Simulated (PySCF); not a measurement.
**CH3CF2CN: NMR shifts in gas and solvents, part 1 of 2**

Aim: compute the NMR shifts of CH3CF2CN (`CC(F)(F)C#N`), and see what a dielectric continuum does where one was used.

Programs: PySCF 2.14.0, with density-fitted response routines of our own. Each step states its level of theory. These are calculated values for one molecule, in the gas phase or a continuum, unless marked as measured. Atoms count from 0, in the outputs and in this text.

**Measured values to compare with.**

G. Saielli, R. Bini, A. Bagno, Computational 19F NMR. 2. Organic compounds, RSC Adv. 2014, ESI (exp. from Berger-Braun-Kalinowski 1994 and Everett 1995) reports: ¹⁹F shift of F2, F3 against CFCl3 (phase not stated) -85.4 ppm.

The results are compared with them further down.

## 1. Starting geometry

9 atoms, charge 0, multiplicity 1; geometry from: GFN2-xTB. The atoms were then displaced at random by about 0.01 Å, so the start is not that level's minimum.

Bonds of the start (Å): C0–C1 1.49, C1–F2 1.36, C1–F3 1.37, C1–C4 1.47, C4–N5 1.14, C0–H6 1.08, C0–H7 1.11, C0–H8 1.08.

## 2. Geometry optimisation at PBE0-D3(BJ)/def2-TZVP

The job: settings as JSON, then the geometry in Å.

```
{"job": {"xc": "PBE0", "basis": "def2-TZVP", "d3": "d3bj", "grid": 2, "shake": 0.01, "kind": "geom"}, "charge": 0, "multiplicity": 1}
C     -0.990710     0.152770    -0.029220
C      0.364240    -0.390840     0.255890
F      0.418080    -1.698920    -0.121180
F      0.652170    -0.372390     1.594850
C      1.412140     0.367540    -0.450560
N      2.196360     0.990500    -0.998430
H     -1.741660    -0.416240     0.500930
H     -1.045080     1.216930     0.296470
H     -1.207730     0.133490    -1.082480
```

Launch:

```console
$ OMP_NUM_THREADS=1 python probes_run.py task.json out
```

The driver reads the jobs from task.json and runs them one after another.

Log:

```text
step   0  E = -370.30154167  max force = 0.025625
step   1  E = -370.29882109  max force = 0.019776
step   2  E = -370.30156378  max force = 0.008586
step   3  E = -370.30254467  max force = 0.004346
step   4  E = -370.30279609  max force = 0.002909
step   5  E = -370.30290794  max force = 0.002925
step   6  E = -370.30294244  max force = 0.001342
step   7  E = -370.30296105  max force = 0.000604
step   8  E = -370.30297282  max force = 0.001161
step   9  E = -370.30298073  max force = 0.001139
step  10  E = -370.30298371  max force = 0.000542
step  11  E = -370.30298430  max force = 0.000105
optimisation converged
```

It took 4.8 min on 1 thread of Arm Neoverse N1, shared host; peak memory 0.76 GiB.

Along the way: (the energy doesn't fall at every step)

```csv
step,energy from step 0 (eV),largest force component (eV/Å)
0,0.0000,1.3177
1,0.0740,1.0169
2,-0.0006,0.4415
3,-0.0273,0.2235
4,-0.0341,0.1496
5,-0.0372,0.1504
6,-0.0381,0.0690
7,-0.0386,0.0311
8,-0.0389,0.0597
9,-0.0392,0.0586
10,-0.0392,0.0279
11,-0.0393,0.0054
```

Distances of close pairs at the start and the end, largest changes first:

```csv
bond,before (Å),after (Å),change (Å)
C0–H7,1.114,1.090,-0.025
C1–F3,1.370,1.354,-0.015
C0–C1,1.488,1.502,+0.015
C0–H8,1.076,1.089,+0.014
C0–H6,1.081,1.090,+0.009
C1–C4,1.474,1.482,+0.008
C1–F2,1.362,1.355,-0.008
C4–N5,1.142,1.147,+0.006
```

The final coordinates are the input of the step that follows.

```csv
at the end point,value
point group (found at 0.08 Å tolerance),Cs
"rotational constants (GHz, main isotopes)","5.226, 2.908, 2.852"
dipole moment (D),3.27
```

## 3. Nuclear shieldings: PBE0/pcSseg-2

The job: settings as JSON, then the geometry in Å.

```
{"job": {"kind": "nmr", "xc": "PBE0", "basis": "pcSseg-2"}, "charge": 0, "multiplicity": 1}
C     -0.879509     0.436350     0.281807
C      0.183759    -0.537487    -0.139699
F     -0.159598    -1.137195    -1.304857
F      0.320858    -1.516720     0.785759
C      1.506235     0.104448    -0.325905
N      2.508524     0.647587    -0.454675
H     -1.814716    -0.112161     0.396559
H     -0.603558     0.897659     1.229467
H     -0.995322     1.209080    -0.477356
```

Method: GIAO PBE0/pcSseg-2 NMR shielding, non-relativistic, gas phase.

Log:

```text
coarse grid: 8352 points
cycle   1  E = -370.1630933020  dE =  8.450e-01  |g| = 8.487e-01  |ddm| = 2.105e+00
cycle   2  E = -369.8491027681  dE =  3.140e-01  |g| = 1.564e+00  |ddm| = 1.078e+00
cycle   3  E = -370.2772867951  dE = -4.282e-01  |g| = 2.755e-01  |ddm| = 7.967e-01
cycle   4  E = -370.2918595198  dE = -1.457e-02  |g| = 7.516e-02  |ddm| = 1.693e-01
cycle   5  E = -370.2928910198  dE = -1.032e-03  |g| = 2.201e-02  |ddm| = 5.022e-02
cycle   6  E = -370.2929852785  dE = -9.426e-05  |g| = 2.656e-03  |ddm| = 1.442e-02
cycle   7  E = -370.2929867234  dE = -1.445e-06  |g| = 5.439e-04  |ddm| = 2.470e-03
final grid: 83944 points
cycle   8  E = -370.2952635152  dE = -8.311e-05  |g| = 5.918e-03  |ddm| = 3.761e-02
cycle   9  E = -370.2952600956  dE =  3.420e-06  |g| = 7.677e-03  |ddm| = 8.253e-03
cycle  10  E = -370.2952708488  dE = -1.075e-05  |g| = 8.655e-04  |ddm| = 4.095e-03
cycle  11  E = -370.2952709501  dE = -1.013e-07  |g| = 2.980e-04  |ddm| = 7.025e-04
cycle  12  E = -370.2952709606  dE = -1.043e-08  |g| = 1.495e-04  |ddm| = 1.910e-04
cycle  13  E = -370.2952709648  dE = -4.191e-09  |g| = 5.463e-05  |ddm| = 9.852e-05
cycle  14  E = -370.2952709654  dE = -6.131e-10  |g| = 7.533e-06  |ddm| = 3.525e-05
converged SCF energy = -370.2952709654

GIAO shielding tensors (ppm)
atom      isotropic    diamagn.    paramagn.     s11        s22        s33       span
  0 C      158.324     246.046     -87.722    141.385    147.361    186.226     44.842
  1 C       67.518     238.042    -170.524     42.533     76.877     83.144     40.611
  2 F      273.572     467.878    -194.306    163.163    323.235    334.318    171.155
  3 F      273.530     467.883    -194.353    163.210    323.066    334.313    171.103
  4 C       63.523     266.202    -202.679    -53.589    -51.936    296.095    349.683
  5 N      -44.891     332.598    -377.489   -204.967   -203.101    273.396    478.362
  6 H       29.671      29.473       0.198     26.443     27.685     34.885      8.443
  7 H       29.722      30.321      -0.599     26.528     27.853     34.784      8.255
  8 H       29.724      30.322      -0.598     26.530     27.852     34.789      8.259
```

Run time: 52 s. Hardware: 1 thread of Arm Neoverse N1, shared host; peak memory 0.93 GiB.

The references, computed at this level on geometries of the same kind, shield at (ppm): ¹H TMS 31.52, ¹³C TMS 186.0, ¹⁹F CFCl3 174.3, ¹⁵N NH3 263.8. Their shielding less the atom's gives the shift. The references are single molecules in the gas phase, so shifts against H2O, NH3, PH3, H3PO4 or CFCl3 are not on the usual liquid scales and can be off by tens of ppm. Atoms listed in one row are averaged.

```csv
atoms,environment,σ (ppm),δ (ppm),measured
C4,nitrile carbon,63.5,122.5,–
C1,"fully substituted sp3 carbon bonded to 2 F, α to a nitrile",67.5,118.5,–
C0,methyl carbon,158.3,27.7,–
"H6, H7, H8",hydrogen on a methyl carbon,29.71,1.82,–
"F2, F3",fluorine of a CF2 group,273.6,-99.2,-85.4
N5,nitrile nitrogen,-44.9,308.7,–
```

Measured values: G. Saielli, R. Bini, A. Bagno, Computational 19F NMR. 2. Organic compounds, RSC Adv. 2014, ESI (exp. from Berger-Braun-Kalinowski 1994 and Everett 1995), against CFCl3.

The run also stored atomic charges by several schemes (e):

```csv
atoms,Mulliken,IAO,Hirshfeld,ESP fit
C0,-0.08,-0.46,-0.13,-0.65
C1,0.55,0.58,0.20,0.59
"F2, F3",-0.25,-0.29,-0.08,-0.22
C4,-0.05,0.11,0.07,0.25
N5,-0.10,-0.19,-0.18,-0.38
```

Mayer bond orders: C0–C1 1.00, C1–F2 0.97, C1–F3 0.97, C1–C4 0.96, C4–N5 3.04.

Orbitals, density, ELF and potential are computed afterwards from the orbital file.

Frontier orbitals at PBE0/pcSseg-2, with the share of their density that lies nearest to each atom:

```csv
orbital,energy (eV),lies on
HOMO,-10.48,N5 49 %; C4 34 %
LUMO,-0.39,N5 36 %; C4 32 %; C1 12 %
```

ELF in a plane through or near 5 of the atoms.

Ten even steps from '0' (0.00) to '9' (1.00):
```
0000000000000000000000000000
0000000000000000000000000000
0000000000000000000000000000
0000000000000000000000000000
0000000000000000000000000000
0000000000000000000000000000
0000000000001110002441000000
0000001222123221139997000000
0000024566772637589999300000
0001346773597488589999400000
0003567772488685439998200000
0016885385264253226543000000
0017894468741026763100000000
0016899876520014542000000000
0004788864200001210000000000
0000256531000000000000000000
0000012210000000000000000000
0000000000000000000000000000
0000000000000000000000000000
0000000000000000000000000000
```
The map spans 10.1 Å across and 7.9 Å up, centred on the molecule. Atoms in the plane (x, y in Å): C0 (1.0, -0.4), C1 (-0.2, 0.5), C4 (-1.5, -0.2), N5 (-2.5, -0.9), H6 (1.8, 0.3).

log10 of the density (e/Å³) in the same plane.

Ten even steps from '0' (-4.0) to '9' (2.0):
```
0000000000000000000000000000
0000000000001100000000000000
0000000000122221100000000000
0000000011233332210000000000
0000000012334443321100000000
0000001122345554322211000000
0000112233455654433332100000
0001223444566665555443210000
0012334555667976666654210000
0123345666777777677654310000
0123456678866667876654210000
0224567877765567876543210000
0234567976655556665433100000
0124466766544445554432100000
0123455554433334443321000000
0012334443322223332210000000
0011223332211112221100000000
0000112211110001100000000000
0000000000000000000000000000
0000000000000000000000000000
```
The map spans 10.1 Å across and 7.9 Å up, centred on the molecule. Atoms in the plane (x, y in Å): C0 (1.0, -0.4), C1 (-0.2, 0.5), C4 (-1.5, -0.2), N5 (-2.5, -0.9), H6 (1.8, 0.3).

On the surface of density 0.002 e/bohr³ the electrostatic potential runs, from the 1st to the 99th percentile, from -1.38 V near N5 to 1.54 V near H7.

## 4. NMR shieldings: KT3/pcSseg-2

Same as in step 3 but for these lines:

```diff
@@ -1,2 +1,2 @@
-{"job": {"kind": "nmr", "xc": "PBE0", "basis": "pcSseg-2"}, "charge": 0, "multiplicity": 1}
+{"job": {"kind": "nmr", "xc": "KT3", "basis": "pcSseg-2", "pop": false}, "charge": 0, "multiplicity": 1}
 C     -0.879509     0.436350     0.281807
```

With the program's defaults for keys left out, this is: GIAO KT3/pcSseg-2 NMR shielding, non-relativistic, gas phase.

Log:

```text
coarse grid: 8352 points
cycle   1  E = -375.5363419087  dE =  8.006e-01  |g| = 1.024e+00  |ddm| = 2.127e+00
cycle   2  E = -374.7926413772  dE =  7.437e-01  |g| = 2.243e+00  |ddm| = 1.729e+00
cycle   3  E = -375.6514418294  dE = -8.588e-01  |g| = 5.202e-01  |ddm| = 1.357e+00
cycle   4  E = -375.7089196900  dE = -5.748e-02  |g| = 1.384e-01  |ddm| = 3.458e-01
cycle   5  E = -375.7123804335  dE = -3.461e-03  |g| = 5.620e-02  |ddm| = 1.260e-01
cycle   6  E = -375.7130676343  dE = -6.872e-04  |g| = 8.057e-03  |ddm| = 4.109e-02
cycle   7  E = -375.7130820649  dE = -1.443e-05  |g| = 2.002e-03  |ddm| = 9.795e-03
cycle   8  E = -375.7130829552  dE = -8.902e-07  |g| = 3.200e-04  |ddm| = 2.037e-03
final grid: 83944 points
cycle   9  E = -375.7167837189  dE = -3.746e-04  |g| = 2.651e-02  |ddm| = 1.690e-01
cycle  10  E = -375.7165397678  dE =  2.440e-04  |g| = 4.728e-02  |ddm| = 3.618e-02
cycle  11  E = -375.7168745187  dE = -3.348e-04  |g| = 5.276e-03  |ddm| = 2.536e-02
cycle  12  E = -375.7168796329  dE = -5.114e-06  |g| = 2.335e-03  |ddm| = 3.620e-03
cycle  13  E = -375.7168806853  dE = -1.052e-06  |g| = 5.840e-04  |ddm| = 1.470e-03
cycle  14  E = -375.7168807643  dE = -7.905e-08  |g| = 9.427e-05  |ddm| = 4.779e-04
cycle  15  E = -375.7168807664  dE = -2.072e-09  |g| = 2.237e-05  |ddm| = 1.095e-04
cycle  16  E = -375.7168807665  dE = -1.024e-10  |g| = 6.634e-06  |ddm| = 2.290e-05
converged SCF energy = -375.7168807665

GIAO shielding tensors (ppm)
atom      isotropic    diamagn.    paramagn.     s11        s22        s33       span
  0 C      155.794     246.364     -90.571    139.319    144.383    183.679     44.361
  1 C       66.207     239.510    -173.303     41.251     75.917     81.454     40.203
  2 F      258.305     469.779    -211.474    147.632    306.449    320.835    173.203
  3 F      258.247     469.785    -211.537    147.667    306.454    320.622    172.955
  4 C       72.520     265.555    -193.036    -37.920    -36.645    292.124    330.044
  5 N      -18.769     332.283    -351.052   -165.844   -164.962    274.498    440.342
  6 H       29.809      29.660       0.149     26.801     27.925     34.701      7.900
  7 H       29.813      30.843      -1.030     26.778     28.085     34.575      7.797
  8 H       29.814      30.845      -1.030     26.780     28.084     34.579      7.800
```

It took 56 s on 1 thread of Arm Neoverse N1, shared host; peak memory 0.76 GiB.

Key values: δ C1 117.0, C4 110.7, C0 27.4, F2 -112.8, H6 1.82 ppm (means over like atoms).

## 5. NMR shieldings: wB97X-D/pcSseg-2

Same as in step 4 but for these lines:

```diff
@@ -1,2 +1,2 @@
-{"job": {"kind": "nmr", "xc": "KT3", "basis": "pcSseg-2", "pop": false}, "charge": 0, "multiplicity": 1}
+{"job": {"kind": "nmr", "xc": "wB97X-D", "basis": "pcSseg-2", "pop": false}, "charge": 0, "multiplicity": 1}
 C     -0.879509     0.436350     0.281807
```

With the program's defaults for keys left out, this is: GIAO wB97X-D/pcSseg-2 NMR shielding, non-relativistic, gas phase.

Log:

```text
coarse grid: 8352 points
cycle   1  E = -370.3910300617  dE =  9.500e-01  |g| = 9.599e-01  |ddm| = 2.086e+00
cycle   2  E = -370.2283348541  dE =  1.627e-01  |g| = 1.397e+00  |ddm| = 1.026e+00
cycle   3  E = -370.5623014509  dE = -3.340e-01  |g| = 1.430e-01  |ddm| = 6.562e-01
cycle   4  E = -370.5654015435  dE = -3.100e-03  |g| = 7.092e-02  |ddm| = 1.008e-01
cycle   5  E = -370.5663471558  dE = -9.456e-04  |g| = 1.279e-02  |ddm| = 4.354e-02
cycle   6  E = -370.5663756254  dE = -2.847e-05  |g| = 2.795e-03  |ddm| = 9.268e-03
cycle   7  E = -370.5663776092  dE = -1.984e-06  |g| = 4.627e-04  |ddm| = 3.006e-03
final grid: 83944 points
cycle   8  E = -370.5718288976  dE = -1.911e-04  |g| = 1.160e-02  |ddm| = 5.115e-02
cycle   9  E = -370.5718243207  dE =  4.577e-06  |g| = 1.318e-02  |ddm| = 1.126e-02
cycle  10  E = -370.5718491341  dE = -2.481e-05  |g| = 1.326e-03  |ddm| = 5.585e-03
cycle  11  E = -370.5718493386  dE = -2.045e-07  |g| = 8.952e-04  |ddm| = 1.165e-03
cycle  12  E = -370.5718494946  dE = -1.561e-07  |g| = 2.010e-04  |ddm| = 5.258e-04
cycle  13  E = -370.5718495027  dE = -8.032e-09  |g| = 2.299e-05  |ddm| = 1.223e-04
cycle  14  E = -370.5718495029  dE = -2.448e-10  |g| = 5.187e-06  |ddm| = 4.498e-05
converged SCF energy = -370.5718495029

GIAO shielding tensors (ppm)
atom      isotropic    diamagn.    paramagn.     s11        s22        s33       span
  0 C      158.009     245.780     -87.770    141.141    146.968    185.918     44.777
  1 C       67.267     237.887    -170.619     42.072     76.452     83.277     41.205
  2 F      277.932     467.521    -189.589    168.751    327.715    337.332    168.581
  3 F      277.880     467.528    -189.649    168.780    327.576    337.282    168.502
  4 C       62.796     266.081    -203.284    -55.248    -53.580    297.216    352.465
  5 N      -45.537     331.501    -377.038   -207.066   -204.851    275.305    482.371
  6 H       29.761      29.401       0.360     26.518     27.791     34.973      8.455
  7 H       29.815      30.217      -0.403     26.625     27.956     34.863      8.238
  8 H       29.815      30.219      -0.404     26.625     27.954     34.867      8.242
```

Wall time 53 s (1 thread of Arm Neoverse N1, shared host); peak memory 1 GiB.

This run: δ C4 123.5, C1 119.0, C0 28.3, F2 -93.0, H6 1.84 ppm (means over like atoms).

(Continued in part 2 of 2.)
